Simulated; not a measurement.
# NS (doublet): r2SCAN, PBE0, B3LYP over a scan of the distance N1–S2, cc-pVDZ, part 2 of 3

Gaussian basis; cc-pVDZ, all electrons in the functionals. The steps go on from the part before.

## (16) PBE0, 1.649 Å

The input, in.yaml:

```yaml
crystal:
  periodic: [false, false, false]
  atoms:
    - {symbol: N, position_ang: [0.000000, 0.000000, 0.000000]}
    - {symbol: S, position_ang: [0.000000, 0.000000, 1.649000]}
basis:
  gaussian: {orbitals: cc-pVDZ}
magnetization: {spin_polarized: true, initial_magnetization: 1}
hamiltonian: {xc: {name: PBE0}}
output: {orbitals: {seedname: orbitals}}
```

Launch:

```bash
> dft run in.yaml --threads 1 --pin off --events-out ev --progress --plain --max-ram 2393MiB
```

Log, cut to the lines that bear on the results:

```text
Functional definition: PBE0
  name "PBE0"
  cite "Adamo & Barone, J. Chem. Phys. 110, 6158 (1999) doi:10.1063/1.478522"
  cite "Perdew, Burke & Ernzerhof, Phys. Rev. Lett. 77, 3865 (1996) doi:10.1103/PhysRevLett.77.3865"
  parent pbe
[...]
332 factors; integrals over basis functions are off by at most 1.2e-3 eV
[...]
mean field -12317.13602103 eV, -452.6463999183 hartree, gradient 1.5e-5 eV, S^2 0.804711; 2 other end points of the search recorded, 0 dependent functions left out
reference -12317.13603357 eV, -452.6464003790 hartree; 12, 11 occupied and 20, 21 virtual orbitals, 332 factors
Total energy: -12317.13603357 eV, -452.6464003790 hartree
```

Run time: 0.81 s. Hardware: 1 thread of Intel Xeon Platinum 8488C, shared host.

From the report: ⟨S²⟩ of the determinant 0.805 (pure doublet: 0.75).

From 1.486 Å: +0.377 eV.

Orbitals, density, ELF and potential are computed afterwards from the orbital file.

Frontier orbitals at PBE0/cc-pVDZ (alpha spin), with the share of their density that lies nearest to each atom:

```csv
orbital,energy (eV),lies on
HOMO-1,-10.35,N1 54 %; S2 46 %
HOMO,-6.77,S2 62 %; N1 38 %
LUMO,-4.15,S2 56 %; N1 44 %
```

ELF in a plane through or near 2 of the atoms.

Ten even steps from '0' (0.00) to '9' (0.93):
```
0000000000000000000000000000
0000000000000000000000000000
0000000000000111111100000000
0000000000011233333321000000
0000000011122344444431100000
0000011233333456677653210000
0000123566655577788875420000
0000256888777776657887631000
0000368999557862123598731000
0001478997226854884188741000
0001478997436854875188741000
0000368999457862132498731000
0000256888766776547887631000
0000123566655677788875420000
0000011233333456677653210000
0000000011122344444431100000
0000000000011233333321000000
0000000000000111111100000000
0000000000000000000000000000
0000000000000000000000000000
```
The map spans 6.8 Å across and 5.2 Å up, centred on the molecule. Atoms in the plane (x, y in Å): N1 (-0.8, 0.0), S2 (0.8, 0.0).

log10 of the density (e/Å³) in the same plane.

Ten even steps from '0' (-4.0) to '9' (1.9):
```
0000000000000111111110000000
0000000001111222222221100000
0000001122222333333322211000
0000012233333334444333221000
0000122333344444444443322100
0001233444444455555544332110
0001334455555556666554432210
0012344566666666666655443211
0012345667777667787665543221
0112345677877778898765543221
0112345677887778998765543221
0012345667777667777665543221
0012344566666666666655443211
0001334455555556666554432210
0001233444444455555544332110
0000122333344444444433322100
0000112233333334444333221000
0000001122222333333322211000
0000000001111222222221100000
0000000000000111111110000000
```
The map spans 6.8 Å across and 5.2 Å up, centred on the molecule. Atoms in the plane (x, y in Å): N1 (-0.8, 0.0), S2 (0.8, 0.0).

On the surface of density 0.002 e/bohr³ the electrostatic potential runs from -0.81 V near N1 to 1.22 V near S2.

The spin density lies nearest to N1 68 %; S2 32 % (both signs).

## (17) PBE0, 1.831 Å

in.yaml, as its differences from that of step 16:

```diff
@@ -4,3 +4,3 @@
     - {symbol: N, position_ang: [0.000000, 0.000000, 0.000000]}
-    - {symbol: S, position_ang: [0.000000, 0.000000, 1.649000]}
+    - {symbol: S, position_ang: [0.000000, 0.000000, 1.831000]}
 basis:
```

Launched as before.

Log, cut to the lines that bear on the results:

```text
Functional definition: PBE0
  name "PBE0"
  cite "Adamo & Barone, J. Chem. Phys. 110, 6158 (1999) doi:10.1063/1.478522"
  cite "Perdew, Burke & Ernzerhof, Phys. Rev. Lett. 77, 3865 (1996) doi:10.1103/PhysRevLett.77.3865"
  parent pbe
[...]
332 factors; integrals over basis functions are off by at most 1.4e-3 eV
[...]
mean field -12316.10201920 eV, -452.6084010519 hartree, gradient 8.1e-5 eV, S^2 1.227685; 2 other end points of the search recorded, 0 dependent functions left out
reference -12316.10203164 eV, -452.6084015090 hartree; 12, 11 occupied and 20, 21 virtual orbitals, 332 factors
Total energy: -12316.10203164 eV, -452.6084015090 hartree
```

It took 1.3 s on 1 thread of Intel Xeon Platinum 8488C, shared host.

From the report: ⟨S²⟩ of the determinant 1.228 (pure doublet: 0.75).

From 1.486 Å: +1.411 eV.

The fields below are evaluated on a grid from the run's orbitals.

Frontier orbitals at PBE0/cc-pVDZ (alpha spin), with the share of their density that lies nearest to each atom:

```csv
orbital,energy (eV),lies on
HOMO,-7.21,S2 73 %; N1 27 %
LUMO,-4.61,S2 78 %; N1 22 %
```

ELF in a plane through or near 2 of the atoms.

Ten even steps from '0' (0.00) to '9' (0.90):
```
0000000000000000000000000000
0000000000000000000000000000
0000000000000001111100000000
0000000000001112233221000000
0000000111111123344432100000
0000012344433345667654210000
0000025677655457788876410000
0000247899877677657988520000
0000368998678873221698631000
0000369995157862495398731000
0000379996357862495398731000
0000368997578872232698631000
0000247899877676646887520000
0000025677655457788876410000
0000012334433345667654210000
0000000011111123344432100000
0000000000001112233221000000
0000000000000001111100000000
0000000000000000000000000000
0000000000000000000000000000
```
The map spans 7.0 Å across and 5.2 Å up, centred on the molecule. Atoms in the plane (x, y in Å): N1 (-0.9, 0.0), S2 (0.9, 0.0).

log10 of the density (e/Å³) in the same plane.

Values, 10 rows by 14 columns:
```
-4.0 -4.0 -4.0 -4.0 -4.0 -3.9 -3.6 -3.2 -3.1 -3.1 -3.3 -3.7 -4.0 -4.0
-4.0 -4.0 -4.0 -3.2 -2.8 -2.5 -2.4 -2.2 -2.0 -2.0 -2.3 -2.7 -3.4 -4.0
-4.0 -4.0 -3.1 -2.3 -1.9 -1.6 -1.6 -1.5 -1.3 -1.3 -1.6 -2.1 -2.8 -3.5
-4.0 -3.1 -2.3 -1.3 -0.8 -0.6 -0.7 -0.6 -0.4 -0.4 -0.8 -1.4 -2.2 -3.0
-4.0 -2.7 -1.8 -0.7  0.1  0.5  0.2 -0.1  0.5  0.7 -0.3 -0.9 -1.9 -2.7
-4.0 -2.6 -1.7 -0.5  0.3  1.1  0.3  0.0  1.3  1.5 -0.2 -0.9 -1.9 -2.6
-4.0 -2.8 -2.0 -0.9 -0.3  0.0 -0.2 -0.3 -0.1  0.0 -0.5 -1.1 -2.1 -2.8
-4.0 -3.5 -2.6 -1.8 -1.3 -1.1 -1.2 -1.0 -0.9 -0.8 -1.2 -1.7 -2.5 -3.2
-4.0 -4.0 -3.4 -2.5 -2.1 -1.9 -1.8 -1.7 -1.6 -1.6 -1.9 -2.2 -3.0 -3.7
-4.0 -4.0 -4.0 -3.9 -3.5 -3.2 -2.9 -2.7 -2.5 -2.5 -2.8 -3.2 -3.9 -4.0
```
The map spans 7.0 Å across and 5.2 Å up, centred on the molecule. Atoms in the plane (x, y in Å): N1 (-0.9, 0.0), S2 (0.9, 0.0).

On the surface of density 0.002 e/bohr³ the electrostatic potential runs from -0.52 V near N1 to 1.30 V near S2.

The spin density lies nearest to N1 68 %; S2 32 % (beta excess).

## (18) PBE0, 2.003 Å

in.yaml, as its differences from that of step 17:

```diff
@@ -4,3 +4,3 @@
     - {symbol: N, position_ang: [0.000000, 0.000000, 0.000000]}
-    - {symbol: S, position_ang: [0.000000, 0.000000, 1.831000]}
+    - {symbol: S, position_ang: [0.000000, 0.000000, 2.003000]}
 basis:
```

The command is unchanged.

Log, cut to the lines that bear on the results:

```text
Functional definition: PBE0
  name "PBE0"
  cite "Adamo & Barone, J. Chem. Phys. 110, 6158 (1999) doi:10.1063/1.478522"
  cite "Perdew, Burke & Ernzerhof, Phys. Rev. Lett. 77, 3865 (1996) doi:10.1103/PhysRevLett.77.3865"
  parent pbe
[...]
330 factors; integrals over basis functions are off by at most 1.2e-3 eV
[...]
mean field -12315.19728045 eV, -452.5751525160 hartree, gradient 5.6e-5 eV, S^2 1.530179; 3 other end points of the search recorded, 0 dependent functions left out
reference -12315.19729305 eV, -452.5751529792 hartree; 12, 11 occupied and 20, 21 virtual orbitals, 330 factors
Total energy: -12315.19729305 eV, -452.5751529792 hartree
```

It took 1.3 s on 1 thread of Intel Xeon Platinum 8488C, shared host.

From the report: ⟨S²⟩ of the determinant 1.530 (pure doublet: 0.75). The determinant is far from a pure spin state, so its energy mixes those of several spin states (harmless only where they are near-degenerate, as at dissociation).

From 1.486 Å: +2.315 eV.

## (19) PBE0, 2.400 Å

The input, in.yaml:

```yaml
crystal:
  periodic: [false, false, false]
  atoms:
    - {symbol: N, position_ang: [0.000000, 0.000000, 0.000000]}
    - {symbol: S, position_ang: [0.000000, 0.000000, 2.400000]}
basis:
  gaussian: {orbitals: cc-pVDZ}
magnetization: {spin_polarized: true, initial_magnetization: 1}
hamiltonian: {xc: {name: PBE0}}
output: {forces: true, orbitals: {seedname: orbitals}}
```

Launched as before.

Log, cut to the lines that bear on the results:

```text
Functional definition: PBE0
  name "PBE0"
  cite "Adamo & Barone, J. Chem. Phys. 110, 6158 (1999) doi:10.1063/1.478522"
  cite "Perdew, Burke & Ernzerhof, Phys. Rev. Lett. 77, 3865 (1996) doi:10.1103/PhysRevLett.77.3865"
  parent pbe
[...]
330 factors; integrals over basis functions are off by at most 7.0e-4 eV
[...]
mean field -12313.82966248 eV, -452.5248934828 hartree, gradient 4.6e-5 eV, S^2 2.167385; 2 other end points of the search recorded, 0 dependent functions left out
[...]
reference -12313.82967618 eV, -452.5248939860 hartree; 12, 11 occupied and 20, 21 virtual orbitals, 330 factors
Total energy: -12313.82967618 eV, -452.5248939860 hartree
Atom 0 at     0.000000     0.000000     0.000000 Å, force     0.000000    -0.000000     2.009120 eV/Å
Atom 1 at     0.000000     0.000000     2.400000 Å, force     0.000000     0.000000    -2.009120 eV/Å
Dipole moment:     0.000000    -0.000000    -0.008104 e Å
```

It took 0.9 s on 1 thread of Intel Xeon Platinum 8488C, shared host.

From the report: ⟨S²⟩ of the determinant 2.167 (pure doublet: 0.75). The determinant is far from a pure spin state, so its energy mixes those of several spin states (harmless only where they are near-degenerate, as at dissociation).

From 1.486 Å: +3.683 eV.

## (20) PBE0, 2.698 Å

The input, in.yaml:

```yaml
crystal:
  periodic: [false, false, false]
  atoms:
    - {symbol: N, position_ang: [0.000000, 0.000000, 0.000000]}
    - {symbol: S, position_ang: [0.000000, 0.000000, 2.698000]}
basis:
  gaussian: {orbitals: cc-pVDZ}
magnetization: {spin_polarized: true, initial_magnetization: 1}
hamiltonian: {xc: {name: PBE0}}
output: {orbitals: {seedname: orbitals}}
```

The command is unchanged.

Log, cut to the lines that bear on the results:

```text
Functional definition: PBE0
  name "PBE0"
  cite "Adamo & Barone, J. Chem. Phys. 110, 6158 (1999) doi:10.1063/1.478522"
  cite "Perdew, Burke & Ernzerhof, Phys. Rev. Lett. 77, 3865 (1996) doi:10.1103/PhysRevLett.77.3865"
  parent pbe
[...]
332 factors; integrals over basis functions are off by at most 4.4e-4 eV
[...]
mean field -12313.43531911 eV, -452.5104016312 hartree, gradient 1.7e-5 eV, S^2 2.501768; 2 other end points of the search recorded, 0 dependent functions left out
reference -12313.43533339 eV, -452.5104021559 hartree; 12, 11 occupied and 20, 21 virtual orbitals, 332 factors
Total energy: -12313.43533339 eV, -452.5104021559 hartree
```

It took 0.93 s on 1 thread of Intel Xeon Platinum 8488C, shared host.

From the report: ⟨S²⟩ of the determinant 2.502 (pure doublet: 0.75). The determinant is far from a pure spin state, so its energy mixes those of several spin states (harmless only where they are near-degenerate, as at dissociation).

From 1.486 Å: +4.077 eV.

## (21) PBE0, 3.312 Å

The input, in.yaml:

```yaml
crystal:
  periodic: [false, false, false]
  atoms:
    - {symbol: N, position_ang: [0.000000, 0.000000, 0.000000]}
    - {symbol: S, position_ang: [0.000000, 0.000000, 3.312000]}
basis:
  gaussian: {orbitals: cc-pVDZ}
magnetization: {spin_polarized: true, initial_magnetization: 1}
hamiltonian: {xc: {name: PBE0}}
output: {forces: true, orbitals: {seedname: orbitals}}
```

The command is unchanged.

Log, cut to the lines that bear on the results:

```text
Functional definition: PBE0
  name "PBE0"
  cite "Adamo & Barone, J. Chem. Phys. 110, 6158 (1999) doi:10.1063/1.478522"
  cite "Perdew, Burke & Ernzerhof, Phys. Rev. Lett. 77, 3865 (1996) doi:10.1103/PhysRevLett.77.3865"
  parent pbe
[...]
333 factors; integrals over basis functions are off by at most 1.2e-4 eV
[...]
mean field -12313.18475687 eV, -452.5011936387 hartree, gradient 4.1e-6 eV, S^2 2.713388; 2 other end points of the search recorded, 0 dependent functions left out
[...]
reference -12313.18477142 eV, -452.5011941732 hartree; 12, 11 occupied and 20, 21 virtual orbitals, 333 factors
Total energy: -12313.18477142 eV, -452.5011941732 hartree
Atom 0 at     0.000000     0.000000     0.000000 Å, force     0.000000    -0.000000     0.172705 eV/Å
Atom 1 at     0.000000     0.000000     3.312000 Å, force    -0.000000     0.000000    -0.172705 eV/Å
Dipole moment:    -0.000000    -0.000000    -0.022021 e Å
```

Run time: 1.1 s. Hardware: 1 thread of Intel Xeon Platinum 8488C, shared host.

From the report: ⟨S²⟩ of the determinant 2.713 (pure doublet: 0.75). The determinant is far from a pure spin state, so its energy mixes those of several spin states (harmless only where they are near-degenerate, as at dissociation).

From 1.486 Å: +4.328 eV.

## (22) PBE0, 4.027 Å

The input, in.yaml:

```yaml
crystal:
  periodic: [false, false, false]
  atoms:
    - {symbol: N, position_ang: [0.000000, 0.000000, 0.000000]}
    - {symbol: S, position_ang: [0.000000, 0.000000, 4.027000]}
basis:
  gaussian: {orbitals: cc-pVDZ}
magnetization: {spin_polarized: true, initial_magnetization: 1}
hamiltonian: {xc: {name: PBE0}}
output: {orbitals: {seedname: orbitals}}
```

Launched as before.

Log, cut to the lines that bear on the results:

```text
Functional definition: PBE0
  name "PBE0"
  cite "Adamo & Barone, J. Chem. Phys. 110, 6158 (1999) doi:10.1063/1.478522"
  cite "Perdew, Burke & Ernzerhof, Phys. Rev. Lett. 77, 3865 (1996) doi:10.1103/PhysRevLett.77.3865"
  parent pbe
[...]
329 factors; integrals over basis functions are off by at most 1.6e-4 eV
[...]
mean field -12313.12384163 eV, -452.4989550448 hartree, gradient 7.1e-6 eV, S^2 2.750097; 1 other end points of the search recorded, 0 dependent functions left out
reference -12313.12385711 eV, -452.4989556139 hartree; 12, 11 occupied and 20, 21 virtual orbitals, 329 factors
Total energy: -12313.12385711 eV, -452.4989556139 hartree
```

Wall time 0.99 s (1 thread of Intel Xeon Platinum 8488C, shared host).

From the report: ⟨S²⟩ of the determinant 2.750 (pure doublet: 0.75). The determinant is far from a pure spin state, so its energy mixes those of several spin states (harmless only where they are near-degenerate, as at dissociation).

From 1.486 Å: +4.389 eV.

## (23) PBE0, 5.166 Å

The input, in.yaml:

```yaml
crystal:
  periodic: [false, false, false]
  atoms:
    - {symbol: N, position_ang: [0.000000, 0.000000, 0.000000]}
    - {symbol: S, position_ang: [0.000000, 0.000000, 5.166000]}
basis:
  gaussian: {orbitals: cc-pVDZ}
magnetization: {spin_polarized: true, initial_magnetization: 1}
hamiltonian: {xc: {name: PBE0}}
output: {forces: true, orbitals: {seedname: orbitals}}
```

Launched as before.

Log, cut to the lines that bear on the results:

```text
Functional definition: PBE0
  name "PBE0"
  cite "Adamo & Barone, J. Chem. Phys. 110, 6158 (1999) doi:10.1063/1.478522"
  cite "Perdew, Burke & Ernzerhof, Phys. Rev. Lett. 77, 3865 (1996) doi:10.1103/PhysRevLett.77.3865"
  parent pbe
[...]
328 factors; integrals over basis functions are off by at most 1.2e-4 eV
[...]
mean field -12313.11020779 eV, -452.4984540105 hartree, gradient 9.9e-11 eV, S^2 2.754509; 2 other end points of the search recorded, 0 dependent functions left out
[...]
reference -12313.11022665 eV, -452.4984547037 hartree; 12, 11 occupied and 20, 21 virtual orbitals, 328 factors
Total energy: -12313.11022665 eV, -452.4984547037 hartree
Atom 0 at     0.000000     0.000000     0.000000 Å, force    -0.000000     0.000000     0.001691 eV/Å
Atom 1 at     0.000000     0.000000     5.166000 Å, force     0.000000     0.000000    -0.001691 eV/Å
Dipole moment:    -0.000000     0.000000     0.001557 e Å
```

It took 4 s on 1 thread of Intel Xeon Platinum 8488C, shared host.

From the report: ⟨S²⟩ of the determinant 2.755 (pure doublet: 0.75). The determinant is far from a pure spin state, so its energy mixes those of several spin states (harmless only where they are near-degenerate, as at dissociation).

From 1.486 Å: +4.402 eV.

## (24) B3LYP, 1.173 Å

The input, in.yaml:

```yaml
crystal:
  periodic: [false, false, false]
  atoms:
    - {symbol: N, position_ang: [0.000000, 0.000000, 0.000000]}
    - {symbol: S, position_ang: [0.000000, 0.000000, 1.173000]}
basis:
  gaussian: {orbitals: cc-pVDZ}
magnetization: {spin_polarized: true, initial_magnetization: 1}
hamiltonian: {xc: {name: B3LYP}}
```

The command is unchanged.

Log, cut to the lines that bear on the results:

```text
Functional definition: B3LYP
  name "B3LYP"
  cite "Stephens, Devlin, Chabalowski & Frisch, J. Phys. Chem. 98, 11623 (1994) doi:10.1021/j100096a001"
  cite "Becke, Phys. Rev. A 38, 3098 (1988) doi:10.1103/PhysRevA.38.3098"
  cite "Lee, Yang & Parr, Phys. Rev. B 37, 785 (1988) doi:10.1103/PhysRevB.37.785"
  cite "Vosko, Wilk & Nusair, Can. J. Phys. 58, 1200 (1980) doi:10.1139/p80-159"
[...]
330 factors; integrals over basis functions are off by at most 9.2e-4 eV
[...]
mean field -12316.66199785 eV, -452.6289798877 hartree, gradient 8.3e-6 eV, S^2 0.752359; 0 other end points of the search recorded, 0 dependent functions left out
reference -12316.66213083 eV, -452.6289847746 hartree; 12, 11 occupied and 20, 21 virtual orbitals, 330 factors
Total energy: -12316.66213083 eV, -452.6289847746 hartree
```

It took 0.6 s on 1 thread of Intel Xeon Platinum 8488C, shared host.

From the report: ⟨S²⟩ of the determinant 0.752 (pure doublet: 0.75).

## (25) B3LYP, 1.321 Å

in.yaml, as its differences from that of step 24:

```diff
@@ -4,3 +4,3 @@
     - {symbol: N, position_ang: [0.000000, 0.000000, 0.000000]}
-    - {symbol: S, position_ang: [0.000000, 0.000000, 1.173000]}
+    - {symbol: S, position_ang: [0.000000, 0.000000, 1.321000]}
 basis:
```

Launched as before.

Log, cut to the lines that bear on the results:

```text
Functional definition: B3LYP
  name "B3LYP"
  cite "Stephens, Devlin, Chabalowski & Frisch, J. Phys. Chem. 98, 11623 (1994) doi:10.1021/j100096a001"
  cite "Becke, Phys. Rev. A 38, 3098 (1988) doi:10.1103/PhysRevA.38.3098"
  cite "Lee, Yang & Parr, Phys. Rev. B 37, 785 (1988) doi:10.1103/PhysRevB.37.785"
  cite "Vosko, Wilk & Nusair, Can. J. Phys. 58, 1200 (1980) doi:10.1139/p80-159"
[...]
330 factors; integrals over basis functions are off by at most 1.4e-3 eV
[...]
mean field -12321.88746624 eV, -452.8210123089 hartree, gradient 3.2e-5 eV, S^2 0.753104; 0 other end points of the search recorded, 0 dependent functions left out
reference -12321.88760256 eV, -452.8210173187 hartree; 12, 11 occupied and 20, 21 virtual orbitals, 330 factors
Total energy: -12321.88760256 eV, -452.8210173187 hartree
```

It took 0.57 s on 1 thread of Intel Xeon Platinum 8488C, shared host.

From the report: ⟨S²⟩ of the determinant 0.753 (pure doublet: 0.75).

## (26) B3LYP, 1.486 Å

in.yaml, as its differences from that of step 25:

```diff
@@ -4,3 +4,3 @@
     - {symbol: N, position_ang: [0.000000, 0.000000, 0.000000]}
-    - {symbol: S, position_ang: [0.000000, 0.000000, 1.321000]}
+    - {symbol: S, position_ang: [0.000000, 0.000000, 1.485600]}
 basis:
```

The command is unchanged.

Log, cut to the lines that bear on the results:

```text
Functional definition: B3LYP
  name "B3LYP"
  cite "Stephens, Devlin, Chabalowski & Frisch, J. Phys. Chem. 98, 11623 (1994) doi:10.1021/j100096a001"
  cite "Becke, Phys. Rev. A 38, 3098 (1988) doi:10.1103/PhysRevA.38.3098"
  cite "Lee, Yang & Parr, Phys. Rev. B 37, 785 (1988) doi:10.1103/PhysRevB.37.785"
  cite "Vosko, Wilk & Nusair, Can. J. Phys. 58, 1200 (1980) doi:10.1139/p80-159"
[...]
330 factors; integrals over basis functions are off by at most 1.0e-3 eV
[...]
mean field -12323.47764579 eV, -452.8794503295 hartree, gradient 6.9e-5 eV, S^2 0.755209; 0 other end points of the search recorded, 0 dependent functions left out
reference -12323.47778630 eV, -452.8794554932 hartree; 12, 11 occupied and 20, 21 virtual orbitals, 330 factors
Total energy: -12323.47778630 eV, -452.8794554932 hartree
```

Run time: 0.63 s. Hardware: 1 thread of Intel Xeon Platinum 8488C, shared host.

From the report: ⟨S²⟩ of the determinant 0.755 (pure doublet: 0.75).

## (27) B3LYP, 1.649 Å

in.yaml, as its differences from that of step 26:

```diff
@@ -4,3 +4,3 @@
     - {symbol: N, position_ang: [0.000000, 0.000000, 0.000000]}
-    - {symbol: S, position_ang: [0.000000, 0.000000, 1.485600]}
+    - {symbol: S, position_ang: [0.000000, 0.000000, 1.649000]}
 basis:
```

Same command.

Log, cut to the lines that bear on the results:

```text
Functional definition: B3LYP
  name "B3LYP"
  cite "Stephens, Devlin, Chabalowski & Frisch, J. Phys. Chem. 98, 11623 (1994) doi:10.1021/j100096a001"
  cite "Becke, Phys. Rev. A 38, 3098 (1988) doi:10.1103/PhysRevA.38.3098"
  cite "Lee, Yang & Parr, Phys. Rev. B 37, 785 (1988) doi:10.1103/PhysRevB.37.785"
  cite "Vosko, Wilk & Nusair, Can. J. Phys. 58, 1200 (1980) doi:10.1139/p80-159"
[...]
332 factors; integrals over basis functions are off by at most 1.2e-3 eV
[...]
mean field -12323.17908660 eV, -452.8684784816 hartree, gradient 2.7e-5 eV, S^2 0.775721; 2 other end points of the search recorded, 0 dependent functions left out
reference -12323.17922838 eV, -452.8684836922 hartree; 12, 11 occupied and 20, 21 virtual orbitals, 332 factors
Total energy: -12323.17922838 eV, -452.8684836922 hartree
```

It took 0.76 s on 1 thread of Intel Xeon Platinum 8488C, shared host.

From the report: ⟨S²⟩ of the determinant 0.776 (pure doublet: 0.75).

From 1.486 Å: +0.299 eV.

## (28) B3LYP, 1.831 Å

in.yaml, as its differences from that of step 27:

```diff
@@ -4,3 +4,3 @@
     - {symbol: N, position_ang: [0.000000, 0.000000, 0.000000]}
-    - {symbol: S, position_ang: [0.000000, 0.000000, 1.649000]}
+    - {symbol: S, position_ang: [0.000000, 0.000000, 1.831000]}
 basis:
```

The command is unchanged.

Log, cut to the lines that bear on the results:

```text
Functional definition: B3LYP
  name "B3LYP"
  cite "Stephens, Devlin, Chabalowski & Frisch, J. Phys. Chem. 98, 11623 (1994) doi:10.1021/j100096a001"
  cite "Becke, Phys. Rev. A 38, 3098 (1988) doi:10.1103/PhysRevA.38.3098"
  cite "Lee, Yang & Parr, Phys. Rev. B 37, 785 (1988) doi:10.1103/PhysRevB.37.785"
  cite "Vosko, Wilk & Nusair, Can. J. Phys. 58, 1200 (1980) doi:10.1139/p80-159"
[...]
332 factors; integrals over basis functions are off by at most 1.4e-3 eV
[...]
mean field -12322.15832886 eV, -452.8309663268 hartree, gradient 1.4e-5 eV, S^2 1.105720; 3 other end points of the search recorded, 0 dependent functions left out
reference -12322.15846859 eV, -452.8309714616 hartree; 12, 11 occupied and 20, 21 virtual orbitals, 332 factors
Total energy: -12322.15846859 eV, -452.8309714616 hartree
```

Wall time 1.4 s (1 thread of Intel Xeon Platinum 8488C, shared host).

From the report: ⟨S²⟩ of the determinant 1.106 (pure doublet: 0.75).

From 1.486 Å: +1.319 eV.

(Part 2 of 3 ends here.)
